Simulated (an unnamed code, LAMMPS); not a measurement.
## Ladder of methods for the cohesive energy of zinc-blende CdS (metastable phase)

Reference value: 2.87 eV/atom (measured, zero-point energy (9/8 kB θD) added and atomic spin-orbit splittings removed, spin-orbit-averaged atoms; as tabulated in Albrecht et al. (1997), arXiv:cond-mat/9706128).

```tsv
level (code)	value (eV/atom)	cell (Å³/atom)	error (eV/atom)
Stillinger–Weber CdTeZnSeHgS0.sw (LAMMPS)	2.76	24.83	-0.11
LDA (unnamed code)	3.33	23.85	+0.46
PBE (unnamed code)	2.56	26.02	-0.31
PBEsol-D3(BJ) (unnamed code)	3.20	24.00	+0.33
r²SCAN+rVV10 (unnamed code)	2.99	25.03	+0.12
PBE0 (unnamed code)	2.63	25.42	-0.24
Hartree–Fock (unnamed code)	1.81	27.52	-1.06
```

Leaving aside Stillinger–Weber CdTeZnSeHgS0.sw (doubt noted below): Once the reference is moved by up to 0.10 eV/atom (a margin picked here for doubts on the reference and the settings) and values within 0.03 eV/atom count as equal, the nearest can be r²SCAN+rVV10 (+0.12 eV/atom) or PBE0 (-0.24 eV/atom). Farthest off among them: Hartree–Fock (-1.06 eV/atom).

Stillinger–Weber CdTeZnSeHgS0.sw: the potential file covers more elements than this solid holds. Hartree–Fock: the cell is over a tenth larger than the published one in the same zinc-blende structure, as the method leaves out electron correlation and so binds too weakly. Each level is taken at its own relaxed cell. Cutoffs and k meshes differ between the levels. The unnamed code's density-functional and Hartree–Fock values are scalar-relativistic unless marked +SOC, with PAW data made under PBE.

Empirical potentials (Stillinger–Weber CdTeZnSeHgS0.sw) are fitted to chosen data: where that held the value shown, agreement is built in, and what lay outside the fit can be far off.

Differences are worked out from the printed values.

The unnamed code is a program for electronic structure.
